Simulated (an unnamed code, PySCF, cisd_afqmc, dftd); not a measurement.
Species: SiH4, charge 0, singlet. SiH4 (silane, SMILES [SiH4]).
B3LYP-D3(BJ)/def2-TZVP minimum from the unnamed code:
```xyz
5

Si     0.0000     0.0000     0.0000
H      0.8756     0.8547     0.8331
H     -0.8222    -0.8655     0.8753
H     -0.8862     0.8545    -0.8220
H      0.8328    -0.8437    -0.8864
```

Property: enthalpy of formation at 298 K (by atomisation, with ideal-gas terms from PySCF's Hessian at B3LYP-D3(BJ)/def2-TZVP and the atoms' measured values of the G2/97 table; no spin-orbit terms), in kJ/mol. Open shells are spin-unrestricted; no spin-orbit coupling. Cores are frozen in correlated methods. Rows without X2C or -DK are non-relativistic. AFQMC/CISD: phaseless, guided by CISD from CCSD amplitudes; bars are statistical, one sigma. Outlying blocks are dropped, and bars are widened where a walk drifts. Over all cases where full CI ran beside it in this data, AFQMC minus full CI had a median of +0.1 mEh and passed +0.4 mEh in a tenth of the cases. CBS(X,Y): correlation extrapolated as X^-3, Hartree-Fock from the larger set (Q,5: extrapolated as (X+1)exp(-9√X)). A bracket is a step between two methods taken in the basis named. The functionals are non-relativistic, so their misses hold any scalar relativity. Double hybrids freeze cores in their MP2 part. 'core' is core correlation in cc-pwCVTZ (1s frozen past Ne), 'X2C' scalar relativity in cc-pVTZ-DK, both at CCSD(T). For partners of very few electrons the exact lower level stands in for a higher one.

Measured: 8.2 kcal/mol, 34.3 kJ/mol (G2/97 table in ASE (Curtiss et al.)); atomic spin-orbit terms, which the calculations lack, would raise the computed values. The measured enthalpy of formation of gaseous silicon, which enters every row alike, is itself uncertain by several kJ/mol, so errors of that size don't rank the methods.

```csv
level,program,enthalpy of formation at 298 K (kJ/mol),error against that value
"HF/CBS(cc-pV(Q+d)Z,cc-pV(5+d)Z)",unnamed code,307.2,272.9
r2SCAN-D3(BJ)/def2-TZVPD,unnamed code + dftd3,36.1,1.8
r2SCAN-D4/def2-TZVPD,unnamed code + dftd4,36.4,2.1
PBE0-D3(BJ)/def2-TZVPD,unnamed code + dftd3,59.2,24.9
wB97M-V/def2-TZVPD,unnamed code,26.9,-7.4
B2PLYP-D3(BJ)/def2-TZVPD,unnamed code + dftd3,43.6,9.3
B2GP-PLYP-D4/def2-TZVPD,unnamed code + dftd4,49.3,15.0
B2GP-PLYP/def2-TZVPD,unnamed code,50.9,16.6
MP2/cc-pV(Q+d)Z,unnamed code,63.6,29.3
CCSD/cc-pV(T+d)Z,unnamed code,53.6,19.3
CCSD(T)/cc-pV(T+d)Z,unnamed code,50.1,15.8
CCSDTQ/cc-pV(D+d)Z,unnamed code,105.3,71.0
AFQMC/CISD/cc-pV(T+d)Z,cisd_afqmc,49.8 ± 0.3,15.5
"CCSD(T)/CBS(cc-pV(Q+d)Z,cc-pV(5+d)Z) + [CCSDTQ - CCSD(T)]/cc-pV(D+d)Z + core + X2C",unnamed code,27.0,-7.3
"CCSD(T)/CBS(cc-pV(Q+d)Z,cc-pV(5+d)Z) + [CCSDT(Q) - CCSD(T)]/cc-pV(T+d)Z + [CCSDTQ - CCSDT(Q)]/cc-pV(D+d)Z + core + X2C",unnamed code,27.4,-6.9
```
